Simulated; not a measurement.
Rock-salt CaTe, treated with PBE0 (PAW).

Numerical settings: plane-wave cutoff 460 eV, 8×8×8 k mesh, Fermi–Dirac smearing 0.01 eV, scalar-relativistic PAW data made under PBE.

Pressure at four volumes; x = ln(V/32.397 Å³). One pressure is withheld.

```tsv
V (Å³/atom)	x	P (GPa)
30.777	-0.0513	?
31.298	-0.0345	1.521
32.397	0.0000	0.052
34.016	0.0488	-1.702
```

Task: Pass a parabola P(x) through the three rows shown, estimate the bulk modulus and its pressure derivative near zero pressure, and predict the withheld pressure.

Result: Slopes between the rows: (0.052 − (1.521))/(0.0000 − (-0.0345)) = -42.58 and (-1.702 − (0.052))/(0.0488 − (0.0000)) = -35.94 GPa. Their difference over the span 0.0833 is c = 6.64/0.0833 = 79.7 GPa, so P(x) = 1.521 + (-42.58)(x − (-0.0345)) + 79.7 (x − (-0.0345))(x − (0.0000)). At the middle row B = −dP/dx = −[-42.58 + 79.7 × 0.0345] = 39.8 GPa, and B′ = dB/dP = 2c/B = 4.0. At x = -0.0513 the parabola gives 2.305 GPa; the run gives 2.311 GPa. The Birch–Murnaghan fit to the energies at all volumes has B0 = 39.5 GPa and B′ = 4.1.

Measured, for comparison: bulk modulus 41.8 GPa (temperature not stated, not corrected to a static lattice; as tabulated in Roshan et al. (2021), arXiv:2110.13857). Computed (rounded) less measured: bulk modulus -6 %.

Spin–orbit coupling is not included.

The program is an electronic-structure code.
